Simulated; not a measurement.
# AlO+ (singlet): correlated methods under varied settings

Aim: run AlO+ (singlet) at one geometry under a spread of methods and options, and see what each costs and gives.

Program: an electronic-structure code, Gaussian basis. Level of theory: the settings change from run to run. These are calculated values, not measurements.

16 further runs of the same task are left out: 4 for a known fault of the program, 5 that didn't finish, 7 set aside as unsound or not needed.

### Step 1. The system

The geometry is a PBE0/def2-TZVP stationary point (not a proven minimum) of the parent state, kept for this charge and spin.

2 atoms, charge 1, spin multiplicity 1.

Atoms are counted from 1 here; the program's logs count them from 0.

Bond lengths: Al1–O2 1.620 Å.

### Step 2. CCSD on UHF/6-31++G**

File in.yaml:

```yaml
crystal:
  periodic: [false, false, false]
  atoms:
    - {symbol: Al, position_ang: [0.000000, 0.000000, 0.000000]}
    - {symbol: O, position_ang: [0.000000, 0.000000, 1.620001]}
basis:
  gaussian: {orbitals: "6-31++G**"}
total_charge: 1
magnetization: {spin_polarized: true, initial_magnetization: 0}
hamiltonian: {pseudopotentials: {relativity: none}}
correlation: {method: ccsd, electrons: outside_noble_gas}
scf: {lower_state_search: off}
```

Started as:

```bash
dft run in.yaml --threads 1 --pin off --events-out ev --progress --plain --max-ram 2393MiB
```

Log (excerpt; [...] marks lines left out):

```text
Functional definition: HF
  name "HF"
  cite "Fock, Z. Phys. 61, 126 (1930) doi:10.1007/BF01340294"
  parent pbe
[...]
346 factors; integrals over basis functions are off by at most 7.7e-4 eV
[...]
mean field -8608.03762444 eV, -316.3395479609 hartree, gradient 7.8e-6 eV, S^2 0.000000; 0 other end points of the search recorded, 0 dependent functions left out
6 core orbitals not correlated: weight in the atoms' cores, before any rotation towards them, 1.000 or more for the frozen orbitals, at most 0.000 for the correlated occupied ones
reference -8608.03762444 eV, -316.3395479609 hartree; 4, 4 occupied and 32, 32 virtual orbitals, 346 factors
second order -7.20036335 eV of doubles, -0.00000000 eV of singles
cycle   1  -6.41925301 eV  change    6.2e-1 eV  update   1.6e-1
[...]
cycle  13  -7.11721270 eV  change    2.5e-6 eV  update   3.2e-6
WARN: these amplitudes may be one of several solutions (largest doubles amplitude 0.25, level shift 0.62 eV)
Total energy: -8615.15483715 eV, -316.6011007035 hartree
Checks for a lower state left out: stability, starts, cluster_reference, orbital_swaps, neighbouring_geometries, increment
```

It took 0.75 s on 1 thread of Intel Xeon Platinum 8259CL at 2.50GHz, shared host.

From the report: ⟨S²⟩ of the determinant 0.000 (pure singlet: 0.00); correlation -7.1172 eV; T1 0.049; largest double amplitude 0.25. The report flags that the cluster equations may have other roots.

### Step 3. BCCD(T) on RHF/STO-3G

File in.yaml:

```yaml
crystal:
  periodic: [false, false, false]
  atoms:
    - {symbol: Al, position_ang: [0.000000, 0.000000, 0.000000]}
    - {symbol: O, position_ang: [0.000000, 0.000000, 1.620001]}
basis:
  gaussian: {orbitals: STO-3G}
total_charge: 1
magnetization: {spin_polarized: false}
correlation: {method: bccd_t, electrons: outside_noble_gas, diis_vectors: 12}
output: {forces: true}
```

Launched as before.

Log (excerpt; [...] marks lines left out):

```text
Functional definition: HF
  name "HF"
  cite "Fock, Z. Phys. 61, 126 (1930) doi:10.1007/BF01340294"
  parent pbe
[...]
162 factors; integrals over basis functions are off by at most 2.4e-5 eV
[...]
mean field -8504.80596330 eV, -312.5458543867 hartree, gradient 1.4e-6 eV, S^2 0.000000; 6 other end points of the search recorded, 0 dependent functions left out; unrestricted orbitals would lower it
[...]
determinant -8504.80596330 eV, -312.5458543867 hartree, with singles and doubles -8508.46369577 eV, -312.6802735758 hartree
determinant -8502.13913940 eV, -312.4478504161 hartree, with singles and doubles -8503.91283077 eV, -312.5130323716 hartree
unrestricted determinant -8507.35043780 eV, -312.6393620998 hartree, S^2 1.0133
6 core orbitals not correlated: weight in the atoms' cores, before any rotation towards them, 1.000 or more for the frozen orbitals, at most 0.000 for the correlated occupied ones
reference -8504.80596330 eV, -312.5458543867 hartree; 4, 4 occupied and 4, 4 virtual orbitals, 162 factors
second order -2.50391880 eV of doubles, -0.00000000 eV of singles
cycle   1  -2.81066859 eV  change   -4.0e-1 eV  update   1.5e-1
[...]
cycle  16  -3.33659046 eV  change    1.6e-6 eV  update   2.0e-7
perturbative correction -0.56833381 eV, -0.0208858822 hartree
WARN: these amplitudes may be one of several solutions (largest doubles amplitude 0.28, level shift 0.60 eV)
[...]
Total energy: -8508.71088756 eV, -312.6893577065 hartree
Atom 0 at     0.000000     0.000000     0.000000 Å, force    -0.000000     0.000000     1.271305 eV/Å
Atom 1 at     0.000000     0.000000     1.620001 Å, force     0.000000    -0.000000    -1.271305 eV/Å
Dipole moment:    -0.000000    -0.000000    -0.907323 e Å
```

Wall time 0.78 s (1 thread of Intel Xeon Platinum 8259CL at 2.50GHz, shared host).

From the report: correlation -3.9049 eV; largest double amplitude 0.28. The report flags that the cluster equations may have other roots.

### Step 4. CISD/def2-SVP

File in.yaml:

```yaml
crystal:
  periodic: [false, false, false]
  atoms:
    - {symbol: Al, position_ang: [0.000000, 0.000000, 0.000000]}
    - {symbol: O, position_ang: [0.000000, 0.000000, 1.620001]}
basis:
  gaussian: {orbitals: def2-SVP}
total_charge: 1
correlation: {active_space: {ras: {orbitals: [4, 0, 22], electrons: 8, max_holes: 2, max_particles: 2}, fixed_orbitals: true}}
```

Same command.

Log:

```text
Functional definition: HF
  name "HF"
  cite "Fock, Z. Phys. 61, 126 (1930) doi:10.1007/BF01340294"
  parent pbe
  exchange = exact_x
  correlation = 0
286 factors; integrals over basis functions are off by at most 5.2e-4 eV
mean field evaluation 1: about -8586.0735 eV, gradient 8.9e1 eV
mean field evaluation 2: about -8586.0766 eV, gradient 8.9e1 eV
mean field evaluation 4: about -8602.3432 eV, gradient 2.3e1 eV
mean field evaluation 8: about -8604.3963 eV, gradient 1.5e0 eV
mean field evaluation 16: about -8599.1706 eV, gradient 5.9e0 eV
mean field evaluation 32: about -8600.5935 eV, gradient 8.5e-7 eV
mean field evaluation 64: about -8604.4033 eV, gradient 5.9e-1 eV
mean field -8604.40557129 eV, -316.2060724693 hartree, gradient 1.5e-6 eV, S^2 0.000000; 7 other end points of the search recorded, 0 dependent functions left out
reference -8604.40557129 eV, -316.2060724693 hartree; 10, 10 occupied and 22, 22 virtual orbitals, 286 factors
state -8611.05656116 eV, -316.4504918389 hartree
Total energy: -8611.05656116 eV, -316.4504918389 hartree
```

It took 0.84 s on 1 thread of Intel Xeon Platinum 8259CL at 2.50GHz, shared host.

From the report: 2,827 determinants.

### Step 5. CCSDT(Q)/B/6-31G

File in.yaml:

```yaml
crystal:
  periodic: [false, false, false]
  atoms:
    - {symbol: Al, position_ang: [0.000000, 0.000000, 0.000000]}
    - {symbol: O, position_ang: [0.000000, 0.000000, 1.620001]}
basis:
  gaussian: {orbitals: 6-31G}
total_charge: 1
magnetization: {spin_polarized: false}
hamiltonian: {xc: {name: B3LYP}}
correlation: {method: ccsdt_q_b, electrons: outside_noble_gas}
```

Launched as before.

Log (excerpt; [...] marks lines left out):

```text
Functional definition: B3LYP
  name "B3LYP"
  cite "Stephens, Devlin, Chabalowski & Frisch, J. Phys. Chem. 98, 11623 (1994) doi:10.1021/j100096a001"
  cite "Becke, Phys. Rev. A 38, 3098 (1988) doi:10.1103/PhysRevA.38.3098"
  cite "Lee, Yang & Parr, Phys. Rev. B 37, 785 (1988) doi:10.1103/PhysRevB.37.785"
  cite "Vosko, Wilk & Nusair, Can. J. Phys. 58, 1200 (1980) doi:10.1139/p80-159"
[...]
390 factors; integrals over basis functions are off by at most 9.7e-8 eV
[...]
mean field -8631.30370404 eV, -317.1945606157 hartree, gradient 6.5e-6 eV, S^2 0.000000; 0 other end points of the search recorded, 0 dependent functions left out; unrestricted orbitals would lower it
unrestricted determinant -8609.05243676 eV, -316.3768416254 hartree, S^2 1.0096
6 core orbitals not correlated: weight in the atoms' cores, before any rotation towards them, 1.000 or more for the frozen orbitals, at most 0.000 for the correlated occupied ones
reference -8606.26507012 eV, -316.2744077909 hartree; 4, 4 occupied and 12, 12 virtual orbitals, 390 factors
second order -6.80214119 eV of doubles, -0.37137473 eV of singles
cycle   1  -4.86469645 eV  change     1.7e0 eV  update   2.4e-1
[...]
cycle  22  -6.26665738 eV  change   -1.5e-7 eV  update   1.0e-7
perturbative correction -0.07899646 eV, -0.0029030662 hartree
WARN: these amplitudes may be one of several solutions (largest doubles amplitude 0.30, level shift 1.75 eV)
Total energy: -8612.61072396 eV, -316.5076062682 hartree
```

Wall time 1.4 s (1 thread of Intel Xeon Platinum 8259CL at 2.50GHz, shared host).

From the report: correlation -6.3457 eV; T1 0.017; largest double amplitude 0.30. The orbitals are Kohn-Sham ones, so correlation energy and T1 don't compare with those on Hartree-Fock orbitals. The report flags that the cluster equations may have other roots.

### Step 6. BCCD on RHF/aug-cc-pVDZ

File in.yaml:

```yaml
crystal:
  periodic: [false, false, false]
  atoms:
    - {symbol: Al, position_ang: [0.000000, 0.000000, 0.000000]}
    - {symbol: O, position_ang: [0.000000, 0.000000, 1.620001]}
basis:
  gaussian: {orbitals: aug-cc-pVDZ}
total_charge: 1
magnetization: {spin_polarized: false}
correlation: {method: bccd, electrons: all}
scf: {lower_state_search: off}
```

Same command.

Log (excerpt; [...] marks lines left out):

```text
Functional definition: HF
  name "HF"
  cite "Fock, Z. Phys. 61, 126 (1930) doi:10.1007/BF01340294"
  parent pbe
[...]
492 factors; integrals over basis functions are off by at most 6.9e-4 eV
[...]
mean field -8608.61744468 eV, -316.3608559616 hartree, gradient 1.8e-6 eV, S^2 0.000000; 0 other end points of the search recorded, 0 dependent functions left out
reference -8608.61744468 eV, -316.3608559616 hartree; 10, 10 occupied and 40, 40 virtual orbitals, 492 factors
second order -7.76500881 eV of doubles, -0.00000000 eV of singles
cycle   1  -6.94549676 eV  change    6.5e-1 eV  update   1.6e-1
[...]
cycle  13  -7.54536101 eV  change   -1.9e-5 eV  update   1.1e-5
WARN: these amplitudes may be one of several solutions (largest doubles amplitude 0.23, level shift 0.60 eV)
Total energy: -8616.16280569 eV, -316.6381428644 hartree
Checks for a lower state left out: stability, starts, cluster_reference, orbital_swaps, neighbouring_geometries, increment
```

Wall time 1.2 s (1 thread of Intel Xeon Platinum 8259CL at 2.50GHz, shared host).

From the report: correlation -7.5454 eV; largest double amplitude 0.23. The report flags that the cluster equations may have other roots.

### Step 7. The runs in one table

 † marks a result that the program doubts.

| level | correlated | functions | energy (eV) | time |
| --- | --- | --- | --- | --- |
| CCSD on UHF/6-31++G** † | outside noble gas | 42 | -8615.1548 | 0.75 s |
| BCCD(T) on RHF/STO-3G † | outside noble gas | 14 | -8508.7109 | 0.78 s |
| CISD/def2-SVP | valence | 32 | -8611.0566 | 0.84 s |
| CCSDT(Q)/B/6-31G (on B3LYP orbitals) † | outside noble gas | 22 | -8612.6107 | 1.4 s |
| BCCD on RHF/aug-cc-pVDZ † | all | 50 | -8616.1628 | 1.2 s |

### Step 8. Summary of results

```
quantity                                          value
    runs                                              5
quickest                CCSD on UHF/6-31++G** †, 0.75 s
 slowest  CCSDT(Q)/B/6-31G (on B3LYP orbitals) †, 1.4 s
```

**Reading.** Total energies in different bases, with other cores or another treatment of relativity can't be set against each other. The times lie within a factor of two.
